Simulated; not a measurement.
# AlNH (quartet): from Hartree-Fock to the top rungs at distance Al1–N2 = 1.688 Å, 6-31G, part 2 of 2

Gaussian basis; 6-31G, core rule «outside noble gas», up to 6 orbitals frozen. Earlier steps stand in the parts before.

## 11. CASSCF and MRCISD+Q, 5 electrons in 5 orbitals

The input, in.yaml:

```yaml
crystal:
  periodic: [false, false, false]
  atoms:
    - {symbol: Al, position_ang: [0.000000, -0.025565, 0.611198]}
    - {symbol: N, position_ang: [0.000000, 0.109513, -1.071389]}
    - {symbol: H, position_ang: [0.000000, -0.837485, -1.472756]}
basis:
  gaussian: {orbitals: 6-31G}
magnetization: {spin_polarized: false, initial_magnetization: 3}
correlation: {method: fic_mrcisd_q, electrons: outside_noble_gas, active_space: {window: {electrons: 5, orbitals: 5}}}
```

Command:

```sh
> dft run in.yaml --threads 1 --pin off --events-out ev --progress --plain --max-ram 2560MiB --backend cpu
```

What it wrote, shortened:

```text
Functional definition: HF
  name "HF"
  cite "Fock, Z. Phys. 61, 126 (1930) doi:10.1007/BF01340294"
  parent pbe
[...]
303 factors; integrals over basis functions are off by at most 2.6e-4 eV
[...]
mean field -8074.97612627 eV, -296.7498992249 hartree, gradient 3.1e-6 eV, S^2 3.750000; 16 other end points of the search recorded, 0 dependent functions left out
reference -8074.97340093 eV, -296.7497990706 hartree; 12, 9 occupied and 12, 15 virtual orbitals, 303 factors
state -8075.53279151 eV, -296.7703562954 hartree
contracted CI cycle   1: correlation 0.00000000 eV, 0.0000000000 hartree, residual 1.27e1 eV
contracted CI cycle   2: correlation -2.24988369 eV, -0.0826817007 hartree, residual 2.60e0 eV
contracted CI cycle   3: correlation -2.39737533 eV, -0.0881019184 hartree, residual 9.57e-1 eV
[...]
contracted CI cycle   5: correlation -2.55547257 eV, -0.0939118847 hartree, residual 1.41e-1 eV
contracted CI cycle   6: correlation -2.55599103 eV, -0.0939309380 hartree, residual 5.99e-2 eV
contracted CI cycle   7: correlation -2.55608314 eV, -0.0939343227 hartree, residual 2.55e-2 eV
contracted CI cycle   8: correlation -2.55610213 eV, -0.0939350207 hartree, residual 1.26e-2 eV
contracted CI cycle   9: correlation -2.55610728 eV, -0.0939352101 hartree, residual 7.17e-3 eV
contracted CI cycle  10: correlation -2.55610889 eV, -0.0939352692 hartree, residual 3.69e-3 eV
contracted CI cycle  11: correlation -2.55610929 eV, -0.0939352837 hartree, residual 1.90e-3 eV
contracted CI cycle  12: correlation -2.55610939 eV, -0.0939352874 hartree, residual 8.93e-4 eV
state -8075.38888360 eV, -296.7650677771 hartree; corrected -8078.07582913 eV, -296.8638112041 hartree
state -8075.53279151 eV, -296.7703562954 hartree; corrected -8078.10091060 eV, -296.8647329311 hartree
Total energy: -8078.10091060 eV, -296.8647329311 hartree
```

Run time: 2 s. Hardware: 1 thread of AMD EPYC 7R13, shared host.

From the report: 25 determinants; active occupations 1.98, 1.00, 1.00, 1.00, 0.02.

## 12. CASSCF and NEVPT2, 5 electrons in 5 orbitals

Changes to in.yaml since step 11:

```diff
@@ -9,2 +9,2 @@
 magnetization: {spin_polarized: false, initial_magnetization: 3}
-correlation: {method: fic_mrcisd_q, electrons: outside_noble_gas, active_space: {window: {electrons: 5, orbitals: 5}}}
+correlation: {method: sc_nevpt2, electrons: outside_noble_gas, active_space: {window: {electrons: 5, orbitals: 5}}}
```

Launched as before.

What it wrote, shortened:

```text
Functional definition: HF
  name "HF"
  cite "Fock, Z. Phys. 61, 126 (1930) doi:10.1007/BF01340294"
  parent pbe
[...]
303 factors; integrals over basis functions are off by at most 2.6e-4 eV
[...]
mean field -8074.97612627 eV, -296.7498992249 hartree, gradient 3.1e-6 eV, S^2 3.750000; 16 other end points of the search recorded, 0 dependent functions left out
reference -8074.97340093 eV, -296.7497990706 hartree; 12, 9 occupied and 12, 15 virtual orbitals, 303 factors
state -8075.53279151 eV, -296.7703562954 hartree
state -8075.53279151 eV, -296.7703562954 hartree; corrected -8077.67984187 eV, -296.8492589408 hartree
state -8075.38888360 eV, -296.7650677771 hartree
state -8075.38888360 eV, -296.7650677771 hartree; corrected -8077.68814487 eV, -296.8495640702 hartree
state -8075.38888360 eV, -296.7650677771 hartree; corrected -8077.68814487 eV, -296.8495640702 hartree
the orbitals are reached from a further start. From the first start the search ends at -8075.53278910 eV, -296.7703562068 hartree
WARN: the results are in doubt because another end's mean lies 0.144 eV lower, and its corrected mean 0.008 eV higher
Total energy: -8077.68814487 eV, -296.8495640702 hartree
In doubt: another end's mean lies 0.144 eV lower, and its corrected mean 0.008 eV higher
```

Run time: 1.6 s. Hardware: 1 thread of AMD EPYC 7R13, shared host.

From the report: 25 determinants; active occupations 1.98, 1.00, 1.00, 1.00, 0.02. The program marks this result as in doubt; its last lines say why.

## 13. Full CI

Changes to in.yaml since step 12:

```diff
@@ -9,2 +9,2 @@
 magnetization: {spin_polarized: false, initial_magnetization: 3}
-correlation: {method: sc_nevpt2, electrons: outside_noble_gas, active_space: {window: {electrons: 5, orbitals: 5}}}
+correlation: {method: fci, electrons: outside_noble_gas}
```

Command:

```sh
> dft run in.yaml --threads 2 --pin off --events-out ev --progress --plain --max-ram 15360MiB --backend cuda --devices 0, --max-vram 18GiB
```

What it wrote, shortened:

```text
Functional definition: HF
  name "HF"
  cite "Fock, Z. Phys. 61, 126 (1930) doi:10.1007/BF01340294"
  parent pbe
[...]
515 factors; integrals over basis functions are off by at most 1.6e-7 eV
[...]
mean field -8074.97629407 eV, -296.7499053915 hartree, gradient 2.9e-6 eV, S^2 3.750000; 16 other end points of the search recorded, 0 dependent functions left out
[...]
determinant -8074.97356725 eV, -296.7498051828 hartree, with singles and doubles -8078.04249183 eV, -296.8625860810 hartree
determinant -8074.85859474 eV, -296.7455800211 hartree, with singles and doubles -8077.92304111 eV, -296.8581963477 hartree
determinant -8074.58505955 eV, -296.7355277880 hartree, with singles and doubles -8077.65306302 eV, -296.8482748359 hartree
determinant -8074.97356725 eV, -296.7498051828 hartree, with singles and doubles -8078.04578182 eV, -296.8627069860 hartree
determinant -8074.85859474 eV, -296.7455800211 hartree, with singles and doubles -8077.93768563 eV, -296.8587345241 hartree
determinant -8074.58505955 eV, -296.7355277880 hartree, with singles and doubles -8077.68436547 eV, -296.8494251797 hartree
6 core orbitals not correlated: weight in the atoms' cores, before any rotation towards them, 1.000 or more for the frozen orbitals, at most 0.000 for the correlated occupied ones
reference -8074.97356725 eV, -296.7498051828 hartree; 6, 3 occupied and 12, 15 virtual orbitals, 515 factors
state -8078.13301537 eV, -296.8659127597 hartree
Total energy: -8078.13301537 eV, -296.8659127597 hartree
```

Run time: 4.1 s. Hardware: 1 × H100 (card shared with other runs) with 2 threads of AMD EPYC 7R13, shared host; peak host memory 0.81 GiB.

From the report: 7,588,672 determinants, symmetry A''.

## 14. How many determinants matter

Natural occupations of the FCI state about the gap (report; correlated orbitals 1 to 10): 1.981, 1.964, 1.949, 1.000, 0.994, 0.993, 0.030, 0.027, 0.024, 0.015. The count of effectively unpaired electrons, Σ n²(2 − n)², is 3.03; a single determinant of this spin has 3.

## 15. All levels against the top one

The yardstick is full CI for this spin, exact in this basis with these frozen cores. Rows without a time come out of other runs: HF, MP2 and CCSD of CCSD(T), CCSDT of CCSDT(Q), CASSCF and MRCISD of the multireference runs.

| method | energy from the lowest RHF (meV) | from FCI (meV) | time |
| --- | --- | --- | --- |
| RHF | 0.0 | +3156.9 |  |
| UHF | -68.2 | +3088.7 |  |
| RMP2 | -2652.4 | +504.5 |  |
| UMP2 | -2665.6 | +491.3 |  |
| CISD | -2955.4 | +201.5 | 0.82 s |
| RCCSD | -3070.2 | +86.7 |  |
| UCCSD | -3073.3 | +83.6 |  |
| RCCSD(T) | -3134.4 | +22.5 | 1.8 s |
| UCCSD(T) | -3135.2 | +21.7 | 1.8 s |
| BCCD(T) | -3132.4 | +24.5 | 1.8 s |
| RCCSDT | -3148.9 | +8.0 |  |
| UCCSDT | -3149.6 | +7.3 |  |
| RCCSDT(Q) | -3156.5 | +0.4 | 6.5 s |
| UCCSDT(Q) | -3158.1 | -1.2 | 4.2 s |
| RCCSDTQ | -3156.7 | +0.2 | 35 s (GPU) |
| UCCSDTQ | -3157.3 | -0.4 | 31 s (GPU) |
| CASSCF pair | -556.7 | +2600.2 |  |
| MRCISD pair | -2984.3 | +172.6 |  |
| MRCISD+Q pair | -3124.8 | +32.1 | 2 s |
| FCI | -3156.9 | 0 | 4.1 s (GPU) |

Some runs used a GPU and others CPU threads alone; cost is compared among the CPU runs only.

Among the levels timed on like hardware, those that no quicker one beats, quickest first: CISD (0.82 s, +201.5 meV); UCCSD(T) (1.8 s, +21.7 meV); UCCSDT(Q) (4.2 s, -1.2 meV); RCCSDT(Q) (6.5 s, +0.4 meV).

Not comparable, so not listed: CASSCF and NEVPT2, 5 electrons in 5 orbitals (they don't share determinant, frozen orbitals or solution with the rows shown, or repeat one).

## 16. What came out

What follows sums up all 2 parts.

| quantity | value |
| --- | --- |
| FCI below the RHF energy | -3.1569 eV |
| RMP2 from FCI | +504.5 meV |
| UMP2 from FCI | +491.3 meV |
| RCCSD from FCI | +86.7 meV |
| RCCSD(T) from FCI | +22.5 meV |
| UCCSD(T) from FCI | +21.7 meV |
| RCCSDT(Q) from FCI | +0.4 meV |
| UCCSDT(Q) from FCI | -1.2 meV |
| MRCISD+Q pair from FCI | +32.1 meV |
| levels within 1 kcal/mol (43 meV) | RCCSD(T), UCCSD(T), BCCD(T), RCCSDT, UCCSDT, RCCSDT(Q), UCCSDT(Q), RCCSDTQ, UCCSDTQ, MRCISD+Q pair |
| T1 diagnostic | 0.036 |
| effectively unpaired electrons | 3.03 |

In words: RCCSD(T) misses by +22.5 meV, 0.7 % of the correlation energy. One determinant dominates. These misses are within one basis, not against nature; the frozen cores of restricted and unrestricted runs differ, which can shift their rows.

RCCSDT(Q) reaches 0.4 meV from the reference in 6.5 s; the quickest level in the cost chart, CISD, takes 0.82 s and misses by 201.5 meV.
